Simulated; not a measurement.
InAs:
```yaml
crystal:
  lattice:
    - [0.00000, 3.01282, 3.01282]
    - [3.01282, 0.00000, 3.01282]
    - [3.01282, 3.01282, 0.00000]
  atoms:
    - { symbol: In, position: [0.25000, 0.25000, 0.25000] }
    - { symbol: As, position: [0.00000, 0.00000, 0.00000] }
```

Relaxed with LDA.

Question: Decompose the optical modes at the zone centre into irreducible representations, and say which are infrared and Raman allowed.

Answer: Point group -43m: Γ_opt = T2. Infrared: T2. Raman: T2.

Question: Assign frequencies (DFPT, plane-wave PAW LDA).

Answer: T2 215 cm⁻¹.

Space group F-43m (zinc blende). The cell was relaxed with LDA under the symmetry of its start; of distortions, only those at the zone centre were tested. The measured gap is 0.44 eV (E0, Γ; static lattice; as given in arXiv:2302.06325), which this level misses. As this level gives no gap, phonon frequencies hold no LO–TO term and depend on the k-mesh and smearing (Fermi–Dirac, 0.1 eV here).

Potentials: the earlier of the program's two PAW sets. The files were generated under PBE; for other functionals the program regenerates the frozen cores, and for LDA and PBEsol the local potential too.
